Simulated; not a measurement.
In plane-wave PAW r²SCAN, BeO in the wurtzite structure (P6_3mc) relaxes to a = 2.690 Å, c = 4.369 Å. Be has 4 nearest neighbours from 1.64 Å (tetrahedral); O has 4 nearest neighbours from 1.64 Å (tetrahedral). Against the elements it lies at -2957 meV/atom, with no fitted shifts.

It is gapped at this level: 8.55 eV (direct). The valence maximum lies at Γ and the conduction minimum at Γ. The screened hybrid HSE06 puts the gap at 9.58 eV. The electron mass is 0.53, 0.61, 0.61 mₑ (principal values). The hole mass is 0.38, 3.3, 3.3 mₑ (principal values).

The bulk modulus is 2250 kbar. The relaxed-ion elastic constants in GPa are C11 = 462, C12 = 126, C13 = 87.5, C33 = 501, C44 = 149. The elastic constants imply a Debye temperature near 1280 K. Perturbation theory gives ε∞ = 2.93 (xx = yy), 2.98 (zz). Letting the ions move raises it to ε0 = 6.68 (xx = yy), 7.46 (zz). Born charges are Be +1.83, O -1.83 e. The phonon dispersion is stable (no imaginary branch). Without the LO–TO term the highest mode at Γ lies at 897 cm⁻¹. Bader charges are Be +1.76, O -1.76 e.

Measured, for comparison: gap (eV) 11.29 [Γ/Γ; static lattice; as given in Anna Miglio, Véronique Brousseau-Couture, Emile Godbout et al., npj Computational Materials (2020), arXiv:2011.12765] against 8.55; HSE06 9.58; ε∞ 2.95 [temperature not stated; as given in Jiangang He, Cesare Franchini, Journal of Physics Condensed Matter (2017), arXiv:1706.08159] against 2.95; K_Hill (GPa) 224 [temperature not stated; as given in Cormac Toher, Corey Oses, Jose J. Plata et al., Physical Review Materials (2017), arXiv:1611.05714] against 225. The calculation is for a static lattice.

The r²SCAN relaxation kept the symmetry of its start. The references are the lowest solids computed at this level, not always the standard phases (solids in place of the gases).

Potentials: the earlier of the program's two PAW sets. The files were generated under PBE; for other functionals the program regenerates the frozen cores, and for LDA and PBEsol the local potential too.
